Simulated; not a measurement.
With PBEsol (plane waves, PAW), LiBr in the rock salt structure (Fm-3m) relaxes to a = 5.411 Å. Li has 6 nearest neighbours from 2.71 Å (octahedral); Br has 6 nearest neighbours from 2.71 Å (octahedral). Its formation energy from the elements is -1.56 eV/atom, with no fitted shifts.

The Kohn–Sham gap is 4.98 eV (smallest direct gap 4.99 eV). The valence maximum lies on the K–Γ line, 78 % of the way from K and the conduction minimum at Γ. HSE06 on the same cell gives 6.39 eV. Gap from PBEsol with spin–orbit coupling: 4.81 eV. Electrons at the band edge weigh 0.34 mₑ (isotropic). The hole mass is 0.44, 1.6, 9.2 mₑ (principal values).

The bulk modulus is 28.8 GPa. The relaxed-ion elastic constants in GPa are C11 = 52.5, C12 = 17.0, C44 = 19.8. The elastic constants imply a Debye temperature near 278 K. Perturbation theory gives ε∞ = 3.56. Born charges are Li +1.22, Br -1.22 e. Bader charges are Li +0.89, Br -0.89 e.

Measured, for comparison: gap (eV) 7.60 [temperature not stated; as given in arXiv:2211.14644] against 4.98 (4.81 with spin–orbit coupling); HSE06 6.39; a (Å) 5.459 [0 K or low temperature; as given in Klaus Doll, Hermann Stoll, Physical review. B, Condensed matter (1998), arXiv:cond-mat/9801031] against 5.411; B₀ (GPa) 26.3 [0 K or low temperature; 4 K; as given in Klaus Doll, Hermann Stoll, Physical review. B, Condensed matter (1998), arXiv:cond-mat/9801031] against 28.8. The calculation is for a static lattice.

Symmetry was held in the PBEsol relaxation. The references are the lowest solids computed at this level, not always the standard phases. Scalar-relativistic: spin–orbit coupling is off unless named, which matters more the heavier the elements.

Potentials: the later of the program's two PAW sets.
